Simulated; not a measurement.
# SiNH5 (singlet): one geometry, many settings

What do other methods and options give for SiNH5 (singlet) at this geometry, and how long do they take?

Program: an electronic-structure code, Gaussian basis. Level of theory: the settings change from run to run. These are calculated values, not measurements.

11 further runs of the same task are left out: 3 that didn't finish, 8 set aside as unsound or not needed.

## (1) What is computed

The geometry is a PBE0/def2-TZVP stationary point (not a proven minimum).

7 atoms, charge 0, spin multiplicity 1.

Atoms are counted from 1 here; the program's logs count them from 0.

Bond lengths: Si1–N2 1.720 Å, Si1–H3 1.486 Å, Si1–H4 1.486 Å, Si1–H5 1.494 Å, N2–H6 1.007 Å, N2–H7 1.007 Å. Angles: N2–Si1–H3 107.9°, N2–Si1–H4 107.9°, N2–Si1–H5 116.0°, H3–Si1–H4 110.5°, H3–Si1–H5 107.3°, H4–Si1–H5 107.3°, Si1–N2–H6 119.6°, Si1–N2–H7 119.6°, H6–N2–H7 110.6°.

## (2) CISDT/STO-3G

File in.yaml:

```yaml
crystal:
  periodic: [false, false, false]
  atoms:
    - {symbol: Si, position_ang: [-0.011347, 0.000000, 0.572608]}
    - {symbol: N, position_ang: [0.053849, 0.000000, -1.146526]}
    - {symbol: H, position_ang: [0.684273, -1.220684, 1.055828]}
    - {symbol: H, position_ang: [0.684271, 1.220686, 1.055828]}
    - {symbol: H, position_ang: [-1.378529, -0.000001, 1.175249]}
    - {symbol: H, position_ang: [-0.211071, -0.828320, -1.654829]}
    - {symbol: H, position_ang: [-0.211072, 0.828319, -1.654829]}
basis:
  gaussian: {orbitals: STO-3G, fitting: {mean_field: def2-universal-jkfit}}
correlation: {active_space: {ras: {orbitals: [7, 0, 6], electrons: 14, max_holes: 3, max_particles: 3}, fixed_orbitals: true}}
```

Started as:

```console
dft run in.yaml --threads 1 --pin off --events-out ev --progress --plain --max-ram 2176MiB
```

What it wrote:

```text
Functional definition: HF
  name "HF"
  cite "Fock, Z. Phys. 61, 126 (1930) doi:10.1007/BF01340294"
  parent pbe
  exchange = exact_x
  correlation = 0
295 factors; integrals over basis functions are off by at most 7.5e-3 eV
mean field evaluation 1: about -9312.3199 eV, gradient 1.4e1 eV
mean field evaluation 2: about -9312.9537 eV, gradient 3.2e0 eV
mean field evaluation 4: about -9312.9943 eV, gradient 9.9e-2 eV
mean field -9312.99439478 eV, -342.2462314338 hartree, gradient 6.9e-7 eV, S^2 0.000000; 0 other end points of the search recorded, 0 dependent functions left out
reference -9312.99439478 eV, -342.2462314338 hartree; 13, 13 occupied and 6, 6 virtual orbitals, 295 factors
state -9316.03399184 eV, -342.3579345654 hartree
Total energy: -9316.03399184 eV, -342.3579345654 hartree
```

Run time: 0.42 s. Hardware: 1 thread of Arm Neoverse V1, shared host.

From the report: 15,207 determinants.

## (3) MP2 on RHF/cc-pVDZ

in.yaml, as its differences from that of step 2:

```diff
@@ -11,3 +11,6 @@
 basis:
-  gaussian: {orbitals: STO-3G, fitting: {mean_field: def2-universal-jkfit}}
-correlation: {active_space: {ras: {orbitals: [7, 0, 6], electrons: 14, max_holes: 3, max_particles: 3}, fixed_orbitals: true}}
+  gaussian: {orbitals: cc-pVDZ}
+magnetization: {spin_polarized: false}
+correlation: {method: mp2, electrons: valence}
+accuracy: high
+output: {forces: true}
```

Launched as before.

What it wrote, shortened:

```text
Functional definition: HF
  name "HF"
  cite "Fock, Z. Phys. 61, 126 (1930) doi:10.1007/BF01340294"
  parent pbe
[...]
1346 factors; integrals over basis functions are off by at most 3.8e-9 eV
[...]
mean field -9423.45200942 eV, -346.3054739010 hartree, gradient 2.8e-8 eV, S^2 0.000000; 0 other end points of the search recorded, 0 dependent functions left out
6 core orbitals not correlated: weight in the atoms' cores, before any rotation towards them, 1.000 or more for the frozen orbitals, at most 0.000 for the correlated occupied ones
reference -9423.45200942 eV, -346.3054739010 hartree; 7, 7 occupied and 44, 44 virtual orbitals, 1346 factors
second order -7.67373520 eV of doubles, -0.00000000 eV of singles
[...]
Total energy: -9431.12574462 eV, -346.5874784681 hartree
Atom 0 at    -0.011347     0.000000     0.572608 Å, force    -0.120034    -0.000000     0.666028 eV/Å
Atom 1 at     0.053849     0.000000    -1.146526 Å, force     0.450177     0.000000    -0.379810 eV/Å
Atom 2 at     0.684273    -1.220684     1.055828 Å, force     0.023936    -0.034735     0.029568 eV/Å
Atom 3 at     0.684271     1.220686     1.055828 Å, force     0.023935     0.034735     0.029568 eV/Å
Atom 4 at    -1.378529    -0.000001     1.175249 Å, force    -0.030699    -0.000000     0.069391 eV/Å
Atom 5 at    -0.211071    -0.828320    -1.654829 Å, force    -0.173657    -0.328135    -0.207373 eV/Å
Atom 6 at    -0.211072     0.828319    -1.654829 Å, force    -0.173658     0.328134    -0.207373 eV/Å
Dipole moment:    -0.147391    -0.000000    -0.262440 e Å
```

It took 2.4 s on 1 thread of Arm Neoverse V1, shared host.

## (4) BCCD on RHF/6-31G

in.yaml, as its differences from that of step 3:

```diff
@@ -11,6 +11,4 @@
 basis:
-  gaussian: {orbitals: cc-pVDZ}
+  gaussian: {orbitals: 6-31G}
 magnetization: {spin_polarized: false}
-correlation: {method: mp2, electrons: valence}
-accuracy: high
-output: {forces: true}
+correlation: {method: bccd, electrons: outside_noble_gas, diis_vectors: 2}
```

The command is unchanged.

What it wrote, shortened:

```text
Functional definition: HF
  name "HF"
  cite "Fock, Z. Phys. 61, 126 (1930) doi:10.1007/BF01340294"
  parent pbe
[...]
432 factors; integrals over basis functions are off by at most 2.3e-4 eV
[...]
mean field -9420.80268201 eV, -346.2081129143 hartree, gradient 2.6e-6 eV, S^2 0.000000; 0 other end points of the search recorded, 0 dependent functions left out
6 core orbitals not correlated: weight in the atoms' cores, before any rotation towards them, 1.000 or more for the frozen orbitals, at most 0.000 for the correlated occupied ones
reference -9420.80268201 eV, -346.2081129143 hartree; 7, 7 occupied and 19, 19 virtual orbitals, 432 factors
second order -4.55743585 eV of doubles, -0.00000000 eV of singles
cycle   1  -4.99077835 eV  change   -4.3e-1 eV  update   6.2e-2
[...]
cycle  10  -5.25637027 eV  change    1.1e-5 eV  update   7.4e-6
Total energy: -9426.05905228 eV, -346.4012809590 hartree
```

It took 0.36 s on 1 thread of Arm Neoverse V1, shared host.

From the report: correlation -5.2564 eV; largest double amplitude 0.03.

## (5) CCSDT on UHF/STO-3G

in.yaml, as its differences from that of step 4:

```diff
@@ -11,4 +11,5 @@
 basis:
-  gaussian: {orbitals: 6-31G}
-magnetization: {spin_polarized: false}
-correlation: {method: bccd, electrons: outside_noble_gas, diis_vectors: 2}
+  gaussian: {orbitals: STO-3G}
+magnetization: {spin_polarized: true, initial_magnetization: 0}
+correlation: {method: ccsdt, electrons: valence}
+accuracy: high
```

Same command.

What it wrote, shortened:

```text
Functional definition: HF
  name "HF"
  cite "Fock, Z. Phys. 61, 126 (1930) doi:10.1007/BF01340294"
  parent pbe
[...]
338 factors; integrals over basis functions are off by at most 6.5e-9 eV
[...]
mean field -9312.98306344 eV, -342.2458150146 hartree, gradient 3.0e-8 eV, S^2 0.000000; 0 other end points of the search recorded, 0 dependent functions left out
6 core orbitals not correlated: weight in the atoms' cores, before any rotation towards them, 1.000 or more for the frozen orbitals, at most 0.000 for the correlated occupied ones
reference -9312.98306344 eV, -342.2458150146 hartree; 7, 7 occupied and 6, 6 virtual orbitals, 338 factors
second order -2.30962452 eV of doubles, -0.00000000 eV of singles
cycle   1  -2.87814611 eV  change   -5.7e-1 eV  update   6.2e-2
[...]
cycle  21  -3.20852760 eV  change  -3.7e-10 eV  update  2.4e-10
Total energy: -9316.19159104 eV, -342.3637262291 hartree
```

Wall time 1.9 s (1 thread of Arm Neoverse V1, shared host).

From the report: ⟨S²⟩ of the determinant 0.000 (pure singlet: 0.00); correlation -3.2085 eV; T1 0.006; largest double amplitude 0.06.

## (6) MP2 on UHF/6-31G

in.yaml, as its differences from that of step 5:

```diff
@@ -11,5 +11,4 @@
 basis:
-  gaussian: {orbitals: STO-3G}
+  gaussian: {orbitals: 6-31G}
 magnetization: {spin_polarized: true, initial_magnetization: 0}
-correlation: {method: ccsdt, electrons: valence}
-accuracy: high
+correlation: {method: mp2, electrons: valence}
```

The command is unchanged.

What it wrote:

```text
Functional definition: HF
  name "HF"
  cite "Fock, Z. Phys. 61, 126 (1930) doi:10.1007/BF01340294"
  parent pbe
  exchange = exact_x
  correlation = 0
432 factors; integrals over basis functions are off by at most 2.3e-4 eV
mean field evaluation 1: about -9419.1490 eV, gradient 1.9e1 eV
mean field evaluation 2: about -9419.1513 eV, gradient 1.9e1 eV
mean field evaluation 4: about -9420.7930 eV, gradient 1.2e0 eV
mean field evaluation 8: about -9420.8027 eV, gradient 3.0e-5 eV
mean field -9420.80268201 eV, -346.2081129143 hartree, gradient 1.2e-6 eV, S^2 0.000000; 0 other end points of the search recorded, 0 dependent functions left out
6 core orbitals not correlated: weight in the atoms' cores, before any rotation towards them, 1.000 or more for the frozen orbitals, at most 0.000 for the correlated occupied ones
reference -9420.80268201 eV, -346.2081129143 hartree; 7, 7 occupied and 19, 19 virtual orbitals, 432 factors
second order -4.55743585 eV of doubles, -0.00000000 eV of singles
Total energy: -9425.36011785 eV, -346.3755955926 hartree
```

It took 0.24 s on 1 thread of Arm Neoverse V1, shared host.

From the report: ⟨S²⟩ of the determinant 0.000 (pure singlet: 0.00).

## (7) CCSD on UHF/STO-3G

in.yaml, as its differences from that of step 6:

```diff
@@ -11,4 +11,6 @@
 basis:
-  gaussian: {orbitals: 6-31G}
+  gaussian: {orbitals: STO-3G}
 magnetization: {spin_polarized: true, initial_magnetization: 0}
-correlation: {method: mp2, electrons: valence}
+correlation: {method: ccsd, electrons: outside_noble_gas}
+scf: {omitted_lower_state_checks: [cluster_reference]}
+output: {forces: true}
```

Same command.

What it wrote, shortened:

```text
Functional definition: HF
  name "HF"
  cite "Fock, Z. Phys. 61, 126 (1930) doi:10.1007/BF01340294"
  parent pbe
[...]
227 factors; integrals over basis functions are off by at most 2.7e-5 eV
[...]
mean field -9312.98289965 eV, -342.2458089956 hartree, gradient 8.6e-7 eV, S^2 0.000000; 0 other end points of the search recorded, 0 dependent functions left out
6 core orbitals not correlated: weight in the atoms' cores, before any rotation towards them, 1.000 or more for the frozen orbitals, at most 0.000 for the correlated occupied ones
reference -9312.98289965 eV, -342.2458089956 hartree; 7, 7 occupied and 6, 6 virtual orbitals, 227 factors
second order -2.30961923 eV of doubles, -0.00000000 eV of singles
cycle   1  -2.87814033 eV  change   -5.7e-1 eV  update   6.0e-2
[...]
cycle   9  -3.17101298 eV  change    8.6e-7 eV  update   1.4e-6
[...]
Total energy: -9316.15391263 eV, -342.3623415733 hartree
Atom 0 at    -0.011347     0.000000     0.572608 Å, force    -0.071007     0.000000     1.625980 eV/Å
Atom 1 at     0.053849     0.000000    -1.146526 Å, force     1.478865     0.000001     1.147645 eV/Å
Atom 2 at     0.684273    -1.220684     1.055828 Å, force    -0.420173     0.746887    -0.297033 eV/Å
Atom 3 at     0.684271     1.220686     1.055828 Å, force    -0.420172    -0.746888    -0.297032 eV/Å
Atom 4 at    -1.378529    -0.000001     1.175249 Å, force     0.813059     0.000001    -0.445232 eV/Å
Atom 5 at    -0.211071    -0.828320    -1.654829 Å, force    -0.690285    -1.342340    -0.867164 eV/Å
Atom 6 at    -0.211072     0.828319    -1.654829 Å, force    -0.690287     1.342339    -0.867164 eV/Å
Dipole moment:    -0.183934    -0.000000    -0.065392 e Å
Checks for a lower state left out: cluster_reference
```

Wall time 0.33 s (1 thread of Arm Neoverse V1, shared host).

From the report: ⟨S²⟩ of the determinant 0.000 (pure singlet: 0.00); correlation -3.1710 eV; T1 0.006; largest double amplitude 0.06.

## (8) HF/cc-pVDZ

in.yaml, as its differences from that of step 7:

```diff
@@ -11,6 +11,6 @@
 basis:
-  gaussian: {orbitals: STO-3G}
-magnetization: {spin_polarized: true, initial_magnetization: 0}
-correlation: {method: ccsd, electrons: outside_noble_gas}
-scf: {omitted_lower_state_checks: [cluster_reference]}
-output: {forces: true}
+  gaussian: {orbitals: cc-pVDZ}
+magnetization: {spin_polarized: false}
+hamiltonian: {xc: hf}
+accuracy: high
+output: {forces: true, orbitals: {seedname: orbitals}}
```

The command is unchanged.

What it wrote, shortened:

```text
Functional definition: HF
  name "HF"
  cite "Fock, Z. Phys. 61, 126 (1930) doi:10.1007/BF01340294"
  parent pbe
[...]
1346 factors; integrals over basis functions are off by at most 3.8e-9 eV
[...]
mean field -9423.45200942 eV, -346.3054739010 hartree, gradient 2.8e-8 eV, S^2 0.000000; 0 other end points of the search recorded, 0 dependent functions left out
[...]
reference -9423.45200942 eV, -346.3054739010 hartree; 13, 13 occupied and 44, 44 virtual orbitals, 1346 factors
Total energy: -9423.45200942 eV, -346.3054739010 hartree
Atom 0 at    -0.011347     0.000000     0.572608 Å, force    -0.006412     0.000000     0.516583 eV/Å
Atom 1 at     0.053849     0.000000    -1.146526 Å, force    -0.033266    -0.000000    -0.731878 eV/Å
Atom 2 at     0.684273    -1.220684     1.055828 Å, force     0.006701    -0.011738     0.021638 eV/Å
Atom 3 at     0.684271     1.220686     1.055828 Å, force     0.006701     0.011738     0.021638 eV/Å
Atom 4 at    -1.378529    -0.000001     1.175249 Å, force    -0.011614    -0.000000    -0.020758 eV/Å
Atom 5 at    -0.211071    -0.828320    -1.654829 Å, force     0.018945     0.225858     0.096388 eV/Å
Atom 6 at    -0.211072     0.828319    -1.654829 Å, force     0.018946    -0.225858     0.096388 eV/Å
Dipole moment:    -0.160655    -0.000000    -0.237298 e Å
```

It took 1.6 s on 1 thread of Arm Neoverse V1, shared host.

## (9) MP2 on RHF/6-31++G**

in.yaml, as its differences from that of step 8:

```diff
@@ -11,6 +11,6 @@
 basis:
-  gaussian: {orbitals: cc-pVDZ}
+  gaussian: {orbitals: "6-31++G**"}
 magnetization: {spin_polarized: false}
-hamiltonian: {xc: hf}
-accuracy: high
-output: {forces: true, orbitals: {seedname: orbitals}}
+correlation: {method: mp2, electrons: valence}
+scf: {lower_state_search: off}
+output: {forces: true}
```

The command is unchanged.

What it wrote, shortened:

```text
Functional definition: HF
  name "HF"
  cite "Fock, Z. Phys. 61, 126 (1930) doi:10.1007/BF01340294"
  parent pbe
[...]
653 factors; integrals over basis functions are off by at most 1.3e-3 eV
[...]
mean field -9423.33287526 eV, -346.3010958015 hartree, gradient 2.4e-6 eV, S^2 0.000000; 0 other end points of the search recorded, 0 dependent functions left out
6 core orbitals not correlated: weight in the atoms' cores, before any rotation towards them, 1.000 or more for the frozen orbitals, at most 0.000 for the correlated occupied ones
reference -9423.33287526 eV, -346.3010958015 hartree; 7, 7 occupied and 59, 59 virtual orbitals, 653 factors
second order -7.65082935 eV of doubles, -0.00000000 eV of singles
[...]
Total energy: -9430.98370461 eV, -346.5822585940 hartree
Atom 0 at    -0.011347     0.000000     0.572608 Å, force     0.032592     0.000000     0.848997 eV/Å
Atom 1 at     0.053849     0.000000    -1.146526 Å, force    -0.004788    -0.000000    -0.390862 eV/Å
Atom 2 at     0.684273    -1.220684     1.055828 Å, force    -0.116981     0.184111    -0.090368 eV/Å
Atom 3 at     0.684271     1.220686     1.055828 Å, force    -0.116980    -0.184111    -0.090367 eV/Å
Atom 4 at    -1.378529    -0.000001     1.175249 Å, force     0.208468     0.000000    -0.104294 eV/Å
Atom 5 at    -0.211071    -0.828320    -1.654829 Å, force    -0.001155    -0.065367    -0.086553 eV/Å
Atom 6 at    -0.211072     0.828319    -1.654829 Å, force    -0.001155     0.065367    -0.086553 eV/Å
Dipole moment:    -0.175209    -0.000000    -0.194056 e Å
Checks for a lower state left out: starts, cluster_reference, orbital_swaps, neighbouring_geometries, increment
```

Wall time 1.1 s (1 thread of Arm Neoverse V1, shared host).

## (10) NEVPT4(SD)(10,6)/STO-3G

in.yaml, as its differences from that of step 9:

```diff
@@ -11,6 +11,3 @@
 basis:
-  gaussian: {orbitals: "6-31++G**"}
-magnetization: {spin_polarized: false}
-correlation: {method: mp2, electrons: valence}
-scf: {lower_state_search: off}
-output: {forces: true}
+  gaussian: {orbitals: STO-3G}
+correlation: {method: fic_nevpt4_sd, electrons: outside_noble_gas, active_space: {window: {electrons: 10, orbitals: 6}, states: [{multiplicity: 1, weights: [1, 0.5]}]}}
```

The command is unchanged.

What it wrote, shortened:

```text
Functional definition: HF
  name "HF"
  cite "Fock, Z. Phys. 61, 126 (1930) doi:10.1007/BF01340294"
  parent pbe
[...]
334 factors; integrals over basis functions are off by at most 2.7e-8 eV
[...]
mean field -9312.98306343 eV, -342.2458150146 hartree, gradient 1.4e-6 eV, S^2 0.000000; 0 other end points of the search recorded, 0 dependent functions left out
reference -9312.98306343 eV, -342.2458150146 hartree; 13, 13 occupied and 6, 6 virtual orbitals, 334 factors
state -9313.24691693 eV, -342.2555114518 hartree
state -9301.75413880 eV, -341.8331596454 hartree
state -9313.24691693 eV, -342.2555114518 hartree; corrected -9316.04446360 eV, -342.3583193957 hartree
state -9301.75413880 eV, -341.8331596454 hartree; corrected -9304.77861214 eV, -341.9443069907 hartree
WARN: 1 active orbitals are nearly empty or full. The corrections depend on them more than the energy does, and are more stable in an active space without them
Total energy: -9312.28917978 eV, -342.2203152607 hartree
```

It took 0.63 s on 1 thread of Arm Neoverse V1, shared host.

From the report: 36 determinants; active occupations (of the averaged states) 2.00, 2.00, 2.00, 1.98, 1.67, 0.35. The report marks this result as in doubt.

## (11) All runs side by side

Where basis and cores are those of an earlier RCCSDT(Q)/cc-pVDZ run (-9432.2933 eV), and the state is the same kind, the miss against it is given. † marks a result that the program doubts.

```csv
level,correlated,functions,energy (eV),from RCCSDT(Q) (meV),time
CISDT/STO-3G,outside noble gas,19,-9316.0340,,0.42 s
MP2 on RHF/cc-pVDZ,valence,57,-9431.1257,1167.5,2.4 s
BCCD on RHF/6-31G,outside noble gas,32,-9426.0591,,0.36 s
CCSDT on UHF/STO-3G,valence,19,-9316.1916,,1.9 s
MP2 on UHF/6-31G,valence,32,-9425.3601,,0.24 s
CCSD on UHF/STO-3G,outside noble gas,19,-9316.1539,,0.33 s
HF/cc-pVDZ,,57,-9423.4520,8841.3,1.6 s
MP2 on RHF/6-31++G**,valence,72,-9430.9837,,1.1 s
"NEVPT4(SD)(10,6)/STO-3G (mean of several states) †",outside noble gas,19,-9312.2892,,0.63 s
```

## (12) Outcome

| quantity | value |
| --- | --- |
| runs | 9 |
| quickest | MP2 on UHF/6-31G, 0.24 s |
| slowest | MP2 on RHF/cc-pVDZ, 2.4 s |

What this shows: Total energies in different bases, with other cores or another treatment of relativity can't be set against each other. MP2 on RHF/cc-pVDZ took 10 times as long as MP2 on UHF/6-31G; the jobs differ in more than the method. Hartree-Fock, CASSCF and CASCI lack dynamic correlation by design.
